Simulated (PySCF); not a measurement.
# C2H2Cl2: core binding energies at several levels of theory, part 3 of 3

PySCF 2.14.0. Atoms count from 0.

**12. Core-electron binding energies: SCAN, X2C**

The job: settings as JSON, then the geometry in Å.

```
{"job": {"kind": "xps", "basis": "cc-pCVTZ"}, "charge": 0, "multiplicity": 1}
Cl     1.290423     0.534227    -0.039533
C      0.210407    -0.793100     0.011065
C     -1.117799    -0.686543     0.077608
Cl    -1.971247     0.796912     0.123575
H      0.685080    -1.776211    -0.014891
H     -1.743187    -1.581254     0.107030
```

Level: delta-SCF UKS SCAN, cc-pCVTZ on the ionised atom, pcseg-1 elsewhere, spin-free X2C.

The program printed:

```text
ground state, core basis on atom 0 (Cl), 115 functions
  cycle   1  E = -1000.38367521  |g| = 2.11e-01
  cycle   2  E = -1000.38855204  |g| = 1.69e-01
  cycle   3  E = -1000.39489376  |g| = 4.65e-02
  cycle   4  E = -1000.39514550  |g| = 3.04e-02
  cycle   5  E = -1000.39540193  |g| = 6.91e-03
  cycle   6  E = -1000.39541021  |g| = 2.85e-03
  cycle   7  E = -1000.39541251  |g| = 6.94e-04
  cycle   8  E = -1000.39541411  |g| = 9.22e-05
  E(ground) = -1000.39029979 Eh
hole in Cl 1s of atom 0
  cycle   1  E = -895.23661752  |g| = 5.20e+00
  cycle   2  E = -894.00765983  |g| = 2.59e+00
  cycle   3  E = -890.76767594  |g| = 2.47e+00
  cycle   4  E = -896.31531239  |g| = 5.05e-01
  cycle   5  E = -896.22946184  |g| = 6.44e-01
  cycle   6  E = -896.45829433  |g| = 8.37e-02
  cycle   7  E = -896.46127444  |g| = 5.58e-02
  cycle   8  E = -896.46273552  |g| = 1.36e-02
  cycle   9  E = -896.46282382  |g| = 3.96e-03
  cycle  10  E = -896.46283124  |g| = 1.20e-03
  cycle  11  E = -896.46283138  |g| = 5.08e-04
  cycle  12  E = -896.46283311  |g| = 1.71e-04
  E(ion) = -896.46609249 Eh   <S^2> = 0.7529   hole on atom = 1.000   binding energy = 2827.922 eV
hole in Cl 2p of atom 0
  cycle   1  E = -992.30962971  |g| = 1.72e+00
  cycle   2  E = -990.83151814  |g| = 1.87e+00
  cycle   3  E = -992.10441597  |g| = 9.55e-01
  cycle   4  E = -992.71608180  |g| = 3.20e-01
  cycle   5  E = -992.75159026  |g| = 1.84e-01
  cycle   6  E = -992.76674613  |g| = 5.59e-02
  cycle   7  E = -992.76831748  |g| = 2.00e-02
  cycle   8  E = -992.76852723  |g| = 5.77e-03
  cycle   9  E = -992.76853858  |g| = 1.01e-03
  cycle  10  E = -992.76854039  |g| = 4.96e-04
  E(ion) = -992.76997482 Eh   <S^2> = 0.7516   hole on atom = 1.001   binding energy = 207.360 eV
  2p3/2 = 206.781 eV   2p1/2 = 208.412 eV
ground state, core basis on atom 1 (C), 103 functions
  cycle   1  E = -1000.35517564  |g| = 2.12e-02
  cycle   2  E = -1000.35498916  |g| = 3.22e-02
  cycle   3  E = -1000.35527061  |g| = 8.38e-03
  cycle   4  E = -1000.35528829  |g| = 3.52e-03
  cycle   5  E = -1000.35528941  |g| = 1.24e-03
  cycle   6  E = -1000.35529068  |g| = 1.96e-04
  E(ground) = -1000.36370912 Eh
hole in C 1s of atom 1
  cycle   1  E = -989.03205517  |g| = 1.51e+00
  cycle   2  E = -987.37515784  |g| = 2.31e+00
  cycle   3  E = -989.44672168  |g| = 5.28e-01
  cycle   4  E = -989.50232097  |g| = 4.36e-01
  cycle   5  E = -989.60256573  |g| = 1.53e-01
  cycle   6  E = -989.61361812  |g| = 2.91e-02
  cycle   7  E = -989.61418827  |g| = 1.36e-02
  cycle   8  E = -989.61438672  |g| = 6.44e-03
  cycle   9  E = -989.61447609  |g| = 4.08e-03
  cycle  10  E = -989.61451529  |g| = 2.27e-03
  cycle  11  E = -989.61452181  |g| = 6.66e-04
  cycle  12  E = -989.61452104  |g| = 1.74e-04
  E(ion) = -989.61888370 Eh   <S^2> = 0.8134   hole on atom = 1.000   binding energy = 292.382 eV
```

Run time: 5.7 s. Hardware: 1 thread of Arm Neoverse V2, shared host; peak memory 0.45 GiB.

Binding energies by hole, beside the orbital energy of the ground state; the difference holds orbital relaxation and, for a density functional, its self-interaction error:

| hole | stands for | environment | ΔSCF (eV; 2p as the shell's mean) | −ε (eV) | ⟨S²⟩ | measured (eV) |
| --- | --- | --- | --- | --- | --- | --- |
| Cl1s on Cl0 | Cl0, Cl3 | chlorine bonded to C | 2827.92 | 2762.6 | 0.753 | – |
| Cl2p on Cl0 | Cl0, Cl3 | chlorine bonded to C | 207.32 | 194.0 | 0.752 | – |
| C1s on C1 | C1, C2 | alkene CH | 292.38 | 275.8 | 0.813 | 292.27 |

Measured: gas; Wang, Chong, Molecules 2025, 30, 2887 (The role of exchange energy in modeling core-electron binding energies of strongly polar bonds).

Each hole run stands for the others of its class of like atoms.

With the spin-orbit splitting: Cl0 2p3/2 206.78, 2p1/2 208.41 eV. The table gives each 2p level as the mean over the whole 2p shell (two parts 2p3/2, one part 2p1/2), which differs a little from the single hole in the log.

**13. X-ray photoelectron lines: SCAN, X2C**

Same as in step 12 but for these lines:

```diff
@@ -1,2 +1,2 @@
-{"job": {"kind": "xps", "basis": "cc-pCVTZ"}, "charge": 0, "multiplicity": 1}
+{"job": {"kind": "xps", "basis": "def2-TZVP"}, "charge": 0, "multiplicity": 1}
 Cl     1.290423     0.534227    -0.039533
```

Level: delta-SCF UKS SCAN, def2-TZVP on the ionised atom, pcseg-1 elsewhere, spin-free X2C.

The program printed:

```text
ground state, core basis on atom 0 (Cl), 93 functions
  cycle   1  E = -1000.34952906  |g| = 2.01e-01
  cycle   2  E = -1000.35445937  |g| = 1.64e-01
  cycle   3  E = -1000.36074158  |g| = 4.58e-02
  cycle   4  E = -1000.36099510  |g| = 3.01e-02
  cycle   5  E = -1000.36124495  |g| = 6.37e-03
  cycle   6  E = -1000.36125480  |g| = 2.74e-03
  cycle   7  E = -1000.36125755  |g| = 6.34e-04
  cycle   8  E = -1000.36125698  |g| = 8.54e-05
  E(ground) = -1000.35559543 Eh
hole in Cl 1s of atom 0
  cycle   1  E = -895.12980462  |g| = 3.72e+00
  cycle   2  E = -893.91647049  |g| = 2.21e+00
  cycle   3  E = -891.35171842  |g| = 2.21e+00
  cycle   4  E = -896.11208129  |g| = 4.29e-01
  cycle   5  E = -896.07022651  |g| = 5.15e-01
  cycle   6  E = -896.21730160  |g| = 5.82e-02
  cycle   7  E = -896.21907222  |g| = 3.16e-02
  cycle   8  E = -896.21954100  |g| = 9.42e-03
  cycle   9  E = -896.21958511  |g| = 2.57e-03
  cycle  10  E = -896.21959035  |g| = 6.97e-04
  cycle  11  E = -896.21958947  |g| = 2.23e-04
  E(ion) = -896.22461332 Eh   <S^2> = 0.7523   hole on atom = 1.000   binding energy = 2833.548 eV
hole in Cl 2p of atom 0
  cycle   1  E = -992.26446833  |g| = 1.61e+00
  cycle   2  E = -990.84064777  |g| = 1.77e+00
  cycle   3  E = -992.08376655  |g| = 9.26e-01
  cycle   4  E = -992.66300651  |g| = 3.06e-01
  cycle   5  E = -992.69770241  |g| = 1.67e-01
  cycle   6  E = -992.71037204  |g| = 5.48e-02
  cycle   7  E = -992.71195815  |g| = 1.73e-02
  cycle   8  E = -992.71211573  |g| = 4.57e-03
  cycle   9  E = -992.71212455  |g| = 8.77e-04
  cycle  10  E = -992.71212714  |g| = 4.21e-04
  E(ion) = -992.71460453 Eh   <S^2> = 0.7512   hole on atom = 1.001   binding energy = 207.922 eV
  2p3/2 = 207.321 eV   2p1/2 = 208.944 eV
ground state, core basis on atom 1 (C), 91 functions
  cycle   1  E = -1000.35457032  |g| = 2.33e-02
  cycle   2  E = -1000.35431916  |g| = 3.67e-02
  cycle   3  E = -1000.35469681  |g| = 9.25e-03
  cycle   4  E = -1000.35471604  |g| = 3.06e-03
  cycle   5  E = -1000.35471630  |g| = 1.16e-03
  cycle   6  E = -1000.35471979  |g| = 2.12e-04
  E(ground) = -1000.36343820 Eh
hole in C 1s of atom 1
  cycle   1  E = -989.03331036  |g| = 1.48e+00
  cycle   2  E = -987.44807548  |g| = 2.15e+00
  cycle   3  E = -989.39891614  |g| = 5.79e-01
  cycle   4  E = -989.51869078  |g| = 3.71e-01
  cycle   5  E = -989.58579041  |g| = 1.69e-01
  cycle   6  E = -989.60006510  |g| = 2.59e-02
  cycle   7  E = -989.60055446  |g| = 1.31e-02
  cycle   8  E = -989.60076068  |g| = 6.89e-03
  cycle   9  E = -989.60087209  |g| = 4.38e-03
  cycle  10  E = -989.60091598  |g| = 2.54e-03
  cycle  11  E = -989.60092598  |g| = 7.47e-04
  cycle  12  E = -989.60092609  |g| = 2.04e-04
  E(ion) = -989.60531908 Eh   <S^2> = 0.8123   hole on atom = 1.000   binding energy = 292.743 eV
```

Run time: 4.6 s. Hardware: 1 thread of Arm Neoverse V2, shared host; peak memory 0.45 GiB.

Binding energies by hole, beside the orbital energy of the ground state; the difference holds orbital relaxation and, for a density functional, its self-interaction error:

| hole | stands for | environment | ΔSCF (eV; 2p as the shell's mean) | −ε (eV) | ⟨S²⟩ | measured (eV) |
| --- | --- | --- | --- | --- | --- | --- |
| Cl1s on Cl0 | Cl0, Cl3 | chlorine bonded to C | 2833.55 | 2765.0 | 0.752 | – |
| Cl2p on Cl0 | Cl0, Cl3 | chlorine bonded to C | 207.86 | 194.2 | 0.751 | – |
| C1s on C1 | C1, C2 | alkene CH | 292.74 | 275.7 | 0.812 | 292.27 |

Measured: gas; Wang, Chong, Molecules 2025, 30, 2887 (The role of exchange energy in modeling core-electron binding energies of strongly polar bonds).

Each hole run stands for the others of its class of like atoms.

With the spin-orbit splitting: Cl0 2p3/2 207.32, 2p1/2 208.94 eV. The table gives each 2p level as the mean over the whole 2p shell (two parts 2p3/2, one part 2p1/2), which differs a little from the single hole in the log.

**14. Core holes by ΔSCF: SCAN, X2C**

Same as in step 13 but for these lines:

```diff
@@ -1,2 +1,2 @@
-{"job": {"kind": "xps", "basis": "def2-TZVP"}, "charge": 0, "multiplicity": 1}
+{"job": {"kind": "xps", "basis": "unc-def2-TZVP"}, "charge": 0, "multiplicity": 1}
 Cl     1.290423     0.534227    -0.039533
```

Level: delta-SCF UKS SCAN, unc-def2-TZVP on the ionised atom, pcseg-1 elsewhere, spin-free X2C.

The program printed:

```text
ground state, core basis on atom 0 (Cl), 119 functions
  cycle   1  E = -1000.51800632  |g| = 2.20e-01
  cycle   2  E = -1000.52288947  |g| = 1.72e-01
  cycle   3  E = -1000.52922536  |g| = 5.02e-02
  cycle   4  E = -1000.52946108  |g| = 3.50e-02
  cycle   5  E = -1000.52980276  |g| = 7.86e-03
  cycle   6  E = -1000.52981531  |g| = 3.07e-03
  cycle   7  E = -1000.52981849  |g| = 7.30e-04
  cycle   8  E = -1000.52981906  |g| = 1.45e-04
  E(ground) = -1000.52439946 Eh
hole in Cl 1s of atom 0
  cycle   1  E = -895.31087502  |g| = 5.47e+00
  cycle   2  E = -894.05732564  |g| = 2.67e+00
  cycle   3  E = -890.62588717  |g| = 2.54e+00
  cycle   4  E = -896.37069760  |g| = 5.51e-01
  cycle   5  E = -896.25475687  |g| = 7.18e-01
  cycle   6  E = -896.54004730  |g| = 1.01e-01
  cycle   7  E = -896.54363270  |g| = 7.60e-02
  cycle   8  E = -896.54642197  |g| = 1.52e-02
  cycle   9  E = -896.54653357  |g| = 4.14e-03
  cycle  10  E = -896.54653984  |g| = 1.30e-03
  cycle  11  E = -896.54654127  |g| = 4.92e-04
  E(ion) = -896.54932242 Eh   <S^2> = 0.7527   hole on atom = 1.000   binding energy = 2829.306 eV
hole in Cl 2p of atom 0
  cycle   1  E = -992.44436427  |g| = 1.71e+00
  cycle   2  E = -990.92291733  |g| = 1.91e+00
  cycle   3  E = -992.25539141  |g| = 9.45e-01
  cycle   4  E = -992.84984931  |g| = 3.25e-01
  cycle   5  E = -992.88643715  |g| = 1.86e-01
  cycle   6  E = -992.90175018  |g| = 5.65e-02
  cycle   7  E = -992.90332085  |g| = 2.12e-02
  cycle   8  E = -992.90355587  |g| = 6.17e-03
  cycle   9  E = -992.90357115  |g| = 9.66e-04
  cycle  10  E = -992.90357196  |g| = 5.31e-04
  cycle  11  E = -992.90357254  |g| = 1.92e-04
  E(ion) = -992.90536518 Eh   <S^2> = 0.7515   hole on atom = 1.001   binding energy = 207.324 eV
  2p3/2 = 206.723 eV   2p1/2 = 208.373 eV
ground state, core basis on atom 1 (C), 106 functions
  cycle   1  E = -1000.35721756  |g| = 1.12e-01
  cycle   2  E = -1000.35703281  |g| = 3.19e-02
  cycle   3  E = -1000.35635215  |g| = 5.81e-02
  cycle   4  E = -1000.35731711  |g| = 7.13e-03
  cycle   5  E = -1000.35732735  |g| = 1.69e-03
  cycle   6  E = -1000.35732973  |g| = 2.09e-04
  E(ground) = -1000.36579167 Eh
hole in C 1s of atom 1
  cycle   1  E = -989.03326553  |g| = 1.51e+00
  cycle   2  E = -987.36913472  |g| = 2.32e+00
  cycle   3  E = -989.45366960  |g| = 5.27e-01
  cycle   4  E = -989.50581870  |g| = 4.37e-01
  cycle   5  E = -989.60655086  |g| = 1.54e-01
  cycle   6  E = -989.61766915  |g| = 2.99e-02
  cycle   7  E = -989.61826717  |g| = 1.41e-02
  cycle   8  E = -989.61847836  |g| = 6.78e-03
  cycle   9  E = -989.61857204  |g| = 4.27e-03
  cycle  10  E = -989.61861368  |g| = 2.27e-03
  cycle  11  E = -989.61862168  |g| = 7.37e-04
  cycle  12  E = -989.61862056  |g| = 1.88e-04
  E(ion) = -989.62288509 Eh   <S^2> = 0.8142   hole on atom = 1.000   binding energy = 292.329 eV
```

Run time: 5.3 s. Hardware: 1 thread of Arm Neoverse V2, shared host; peak memory 0.45 GiB.

The holes in one table. −ε is the ground-state orbital energy:

| hole | stands for | environment | ΔSCF (eV; 2p as the shell's mean) | −ε (eV) | ⟨S²⟩ | measured (eV) |
| --- | --- | --- | --- | --- | --- | --- |
| Cl1s on Cl0 | Cl0, Cl3 | chlorine bonded to C | 2829.31 | 2764.1 | 0.753 | – |
| Cl2p on Cl0 | Cl0, Cl3 | chlorine bonded to C | 207.27 | 194.0 | 0.752 | – |
| C1s on C1 | C1, C2 | alkene CH | 292.33 | 275.8 | 0.814 | 292.27 |

Measured: gas; Wang, Chong, Molecules 2025, 30, 2887 (The role of exchange energy in modeling core-electron binding energies of strongly polar bonds).

Each hole run stands for the others of its class of like atoms.

With the spin-orbit splitting: Cl0 2p3/2 206.72, 2p1/2 208.37 eV. The table gives each 2p level as the mean over the whole 2p shell (two parts 2p3/2, one part 2p1/2), which differs a little from the single hole in the log.

**15. Core-electron binding energies: SCAN, non-relativistic**

Same as in step 14 but for these lines:

```diff
@@ -1,2 +1,2 @@
-{"job": {"kind": "xps", "basis": "unc-def2-TZVP"}, "charge": 0, "multiplicity": 1}
+{"job": {"kind": "xps", "x2c": false}, "charge": 0, "multiplicity": 1}
 Cl     1.290423     0.534227    -0.039533
```

Method: delta-SCF UKS SCAN, pcX-2 on the ionised atom, pcseg-1 elsewhere, non-relativistic.

The program printed:

```text
ground state, core basis on atom 0 (Cl), 116 functions
  cycle   1  E = -997.81982268  |g| = 4.95e-01
  cycle   2  E = -997.82543899  |g| = 1.28e-01
  cycle   3  E = -997.82783989  |g| = 9.43e-02
  cycle   4  E = -997.82963274  |g| = 3.97e-02
  cycle   5  E = -997.83002935  |g| = 1.20e-02
  cycle   6  E = -997.83006865  |g| = 1.64e-03
  cycle   7  E = -997.83007048  |g| = 4.70e-04
  E(ground) = -997.82362061 Eh
hole in Cl 1s of atom 0
  cycle   1  E = -892.98972747  |g| = 5.42e+00
  cycle   2  E = -891.97709703  |g| = 2.56e+00
  cycle   3  E = -888.79980923  |g| = 2.39e+00
  cycle   4  E = -894.04674147  |g| = 5.29e-01
  cycle   5  E = -893.99259453  |g| = 6.23e-01
  cycle   6  E = -894.20724337  |g| = 9.08e-02
  cycle   7  E = -894.21059667  |g| = 6.01e-02
  cycle   8  E = -894.21233592  |g| = 1.35e-02
  cycle   9  E = -894.21242478  |g| = 3.49e-03
  cycle  10  E = -894.21242998  |g| = 1.12e-03
  cycle  11  E = -894.21243180  |g| = 4.25e-04
  E(ion) = -894.21510898 Eh   <S^2> = 0.7527   hole on atom = 1.000   binding energy = 2819.331 eV
hole in Cl 2p of atom 0
  cycle   1  E = -989.74575690  |g| = 1.69e+00
  cycle   2  E = -988.53820301  |g| = 1.81e+00
  cycle   3  E = -989.62397377  |g| = 8.97e-01
  cycle   4  E = -990.15200918  |g| = 3.11e-01
  cycle   5  E = -990.18854993  |g| = 1.56e-01
  cycle   6  E = -990.19949307  |g| = 5.50e-02
  cycle   7  E = -990.20106357  |g| = 1.78e-02
  cycle   8  E = -990.20122954  |g| = 4.90e-03
  cycle   9  E = -990.20123963  |g| = 8.52e-04
  cycle  10  E = -990.20123965  |g| = 4.21e-04
  E(ion) = -990.20340124 Eh   <S^2> = 0.7513   hole on atom = 1.001   binding energy = 207.357 eV
  2p3/2 = 206.749 eV   2p1/2 = 208.376 eV
ground state, core basis on atom 1 (C), 105 functions
  cycle   1  E = -997.81006689  |g| = 4.32e-02
  cycle   2  E = -997.80981217  |g| = 3.66e-02
  cycle   3  E = -997.81003160  |g| = 2.57e-02
  cycle   4  E = -997.81020461  |g| = 8.33e-03
  cycle   5  E = -997.81022493  |g| = 1.67e-03
  cycle   6  E = -997.81022447  |g| = 2.83e-04
  E(ground) = -997.81886171 Eh
hole in C 1s of atom 1
  cycle   1  E = -986.49030016  |g| = 1.51e+00
  cycle   2  E = -984.85759149  |g| = 2.31e+00
  cycle   3  E = -986.91433118  |g| = 5.18e-01
  cycle   4  E = -986.96239572  |g| = 4.37e-01
  cycle   5  E = -987.06384469  |g| = 1.47e-01
  cycle   6  E = -987.07385113  |g| = 3.09e-02
  cycle   7  E = -987.07447192  |g| = 1.41e-02
  cycle   8  E = -987.07467798  |g| = 6.36e-03
  cycle   9  E = -987.07475932  |g| = 4.05e-03
  cycle  10  E = -987.07479795  |g| = 2.24e-03
  cycle  11  E = -987.07480555  |g| = 6.93e-04
  cycle  12  E = -987.07480665  |g| = 1.81e-04
  E(ion) = -987.07943665 Eh   <S^2> = 0.8123   hole on atom = 1.000   binding energy = 292.235 eV
```

Wall time 4.9 s (1 thread of Arm Neoverse V2, shared host); peak memory 0.45 GiB.

The holes in one table. −ε is the ground-state orbital energy:

| hole | stands for | environment | ΔSCF (eV; 2p as the shell's mean) | −ε (eV) | ⟨S²⟩ | measured (eV) |
| --- | --- | --- | --- | --- | --- | --- |
| Cl1s on Cl0 | Cl0, Cl3 | chlorine bonded to C | 2819.33 | 2754.2 | 0.753 | – |
| Cl2p on Cl0 | Cl0, Cl3 | chlorine bonded to C | 207.29 | 193.9 | 0.751 | – |
| C1s on C1 | C1, C2 | alkene CH | 292.23 | 275.7 | 0.812 | 292.27 |

Measured: gas; Wang, Chong, Molecules 2025, 30, 2887 (The role of exchange energy in modeling core-electron binding energies of strongly polar bonds).

Each hole run stands for the others of its class of like atoms.

With the spin-orbit splitting: Cl0 2p3/2 206.75, 2p1/2 208.38 eV. The table gives each 2p level as the mean over the whole 2p shell (two parts 2p3/2, one part 2p1/2), which differs a little from the single hole in the log.

**16. What came out**

This closing draws on all 3 parts.

| quantity | value |
| --- | --- |
| point group | C2v |
| rotational constants (main isotopes) | 11.66, 2.51, 2.07 GHz |
| Cl1s binding energies, SCAN/pcX-2 | Cl0 2829.38 eV |
| Cl2p binding energies, SCAN/pcX-2 | Cl0 207.31 eV |
| C1s binding energies, SCAN/pcX-2 | C1 292.33 eV |
| Cl1s binding energies, r2SCAN/pcX-2 | Cl0 2828.90 eV |
| Cl2p binding energies, r2SCAN/pcX-2 | Cl0 207.21 eV |
| C1s binding energies, r2SCAN/pcX-2 | C1 292.26 eV |
| Cl1s binding energies, B3LYP/pcX-2 | Cl0 2826.99 eV |
| Cl2p binding energies, B3LYP/pcX-2 | Cl0 206.89 eV |
| C1s binding energies, B3LYP/pcX-2 | C1 292.34 eV |
| Cl1s binding energies, PBE0/pcX-2 | Cl0 2826.39 eV |
| Cl2p binding energies, PBE0/pcX-2 | Cl0 206.72 eV |
| C1s binding energies, PBE0/pcX-2 | C1 291.87 eV |
| Cl1s binding energies, PBE/pcX-2 | Cl0 2824.89 eV |
| Cl2p binding energies, PBE/pcX-2 | Cl0 206.25 eV |
| C1s binding energies, PBE/pcX-2 | C1 291.37 eV |
| Cl1s binding energies, TPSS/pcX-2 | Cl0 2827.58 eV |
| Cl2p binding energies, TPSS/pcX-2 | Cl0 206.20 eV |
| C1s binding energies, TPSS/pcX-2 | C1 292.12 eV |
| Cl1s binding energies, HF/pcX-2 | Cl0 2830.40 eV |
| Cl2p binding energies, HF/pcX-2 | Cl0 206.75 eV |
| Cl1s binding energies, CAM-B3LYP/pcX-2 | Cl0 2827.58 eV |
| Cl2p binding energies, CAM-B3LYP/pcX-2 | Cl0 206.83 eV |
| C1s binding energies, CAM-B3LYP/pcX-2 | C1 292.32 eV |
| Cl1s binding energies, SCAN/pcX-1 | Cl0 2829.41 eV |
| Cl2p binding energies, SCAN/pcX-1 | Cl0 207.44 eV |
| C1s binding energies, SCAN/pcX-1 | C1 292.36 eV |
| Cl1s binding energies, SCAN/cc-pCVTZ | Cl0 2827.92 eV |
| Cl2p binding energies, SCAN/cc-pCVTZ | Cl0 207.32 eV |
| C1s binding energies, SCAN/cc-pCVTZ | C1 292.38 eV |
| Cl1s binding energies, SCAN/def2-TZVP | Cl0 2833.55 eV |
| Cl2p binding energies, SCAN/def2-TZVP | Cl0 207.86 eV |
| C1s binding energies, SCAN/def2-TZVP | C1 292.74 eV |
| Cl1s binding energies, SCAN/unc-def2-TZVP | Cl0 2829.31 eV |
| Cl2p binding energies, SCAN/unc-def2-TZVP | Cl0 207.27 eV |
| C1s binding energies, SCAN/unc-def2-TZVP | C1 292.33 eV |
| Cl1s binding energies, SCAN/pcX-2, non-relativistic | Cl0 2819.33 eV |
| Cl2p binding energies, SCAN/pcX-2, non-relativistic | Cl0 207.29 eV |
| C1s binding energies, SCAN/pcX-2, non-relativistic | C1 292.23 eV |

Single values in the summary come from the first run of each kind that ended normally (SCAN/pcX-2), which need not be the best level. At B3LYP/pcX-2 the measured binding energy compared here is missed by +0.07 eV. At PBE0/pcX-2 the measured binding energy compared here is missed by -0.40 eV. At PBE/pcX-2 the measured binding energy compared here is missed by -0.90 eV. At TPSS/pcX-2 the measured binding energy compared here is missed by -0.15 eV. At CAM-B3LYP/pcX-2 the measured binding energy compared here is missed by +0.05 eV. At SCAN/cc-pCVTZ the measured binding energy compared here is missed by +0.11 eV. At SCAN/def2-TZVP the measured binding energy compared here is missed by +0.47 eV. At SCAN/unc-def2-TZVP the measured binding energy compared here is missed by +0.06 eV.
